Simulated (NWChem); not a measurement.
# C6H6 (fulvene) at HF/3-21G

We compute a geometry optimisation of C6H6 (fulvene). 

The results are computed with NWChem 7.3.0.

1 further run of the same task is left out (set aside as unsound or not needed).

### Step 1. The molecule

C6H6 has 12 atoms, charge 0, and is taken as a singlet. As SMILES, `C=C1C=CC=C1`. The shape is that of a PBE0-D4/def2-TZVP optimisation. The run starts from this shape.

Bond lengths: C1–C2 1.336 Å, C2–C3 1.465 Å, C3–C4 1.346 Å, C4–C5 1.466 Å, C2–C6 1.465 Å, C5–C6 1.346 Å, C1–H7 1.084 Å, C1–H8 1.084 Å, C3–H9 1.081 Å, C4–H10 1.082 Å, C5–H11 1.082 Å, C6–H12 1.081 Å. Some angles: C1–C2–C3 126.8°, C1–C2–C6 126.8°, C3–C2–C6 106.3°, C2–C3–C4 107.8°, C3–C4–C5 109.0°, C4–C5–C6 109.0°, C2–C6–C5 107.8°, C2–C1–H7 121.3°, C2–C1–H8 121.3°, C2–C3–H9 124.6°.

### Step 2. A geometry optimisation at HF/3-21G

Contents of test.nw:

```
start test
memory total 2200 mb

geometry units angstrom
  C       -0.818100      -1.597600       0.906600
  C       -0.269900      -0.537800       0.305500
  C        0.652900       0.430400       0.902600
  C        0.964800       1.337500      -0.041700
  C        0.261500       0.997400      -1.282700
  C       -0.471600      -0.113400      -1.081700
  H       -1.493400      -2.259800       0.376500
  H       -0.605400      -1.830200       1.944100
  H        1.002400       0.394600       1.924400
  H        1.624900       2.186300       0.076600
  H        0.333200       1.561600      -2.202900
  H       -1.104400      -0.624200      -1.793300
end

basis spherical bse
  * library 3-21G
end

scf
  nopen 0
  rhf
  thresh 1e-08
  maxiter 80
  noprint "final vectors analysis"
end

driver
  tight
  maxiter 40
end

task scf optimize
```

Command:

```console
nwchem test.nw > test.out
```

**Question.** What will come out? Wanted: total energy at the end; dipole moment.

**Answer.** As computed:

At HF/3-21G:

| quantity | value |
| --- | --- |
| total energy at the end | -229.35435 Eh |
| dipole moment | 0.59 D |

In words: At the final geometry: Bond lengths: C1–C2 1.321 Å, C2–C3 1.485 Å, C3–C4 1.334 Å, C4–C5 1.489 Å, C2–C6 1.485 Å, C5–C6 1.334 Å, C1–H7 1.073 Å, C1–H8 1.073 Å, C3–H9 1.068 Å, C4–H10 1.068 Å, C5–H11 1.068 Å, C6–H12 1.068 Å. Some angles: C1–C2–C3 127.5°, C1–C2–C6 127.5°, C3–C2–C6 105.1°, C2–C3–C4 108.4°, C3–C4–C5 109.0°, C4–C5–C6 109.0°, C2–C6–C5 108.4°, C2–C1–H7 121.7°, C2–C1–H8 121.7°, C2–C3–H9 124.0°. The optimisation took 7 steps and changed the energy by -0.051 eV. Experiment gives 0.42 D for the dipole moment (NIST CCCBDB), so the computed value is 0.17 D (40 %) too high.

**Sources of the measured values.**

NIST CCCBDB quotes, for the gas: dipole moment 0.42 D.

Run time: the NWChem run behind this (12 atoms in its input) took 13 s of wall time on one thread of Intel Xeon 6975P-C (Granite Rapids). The host was shared, so the time is rough.
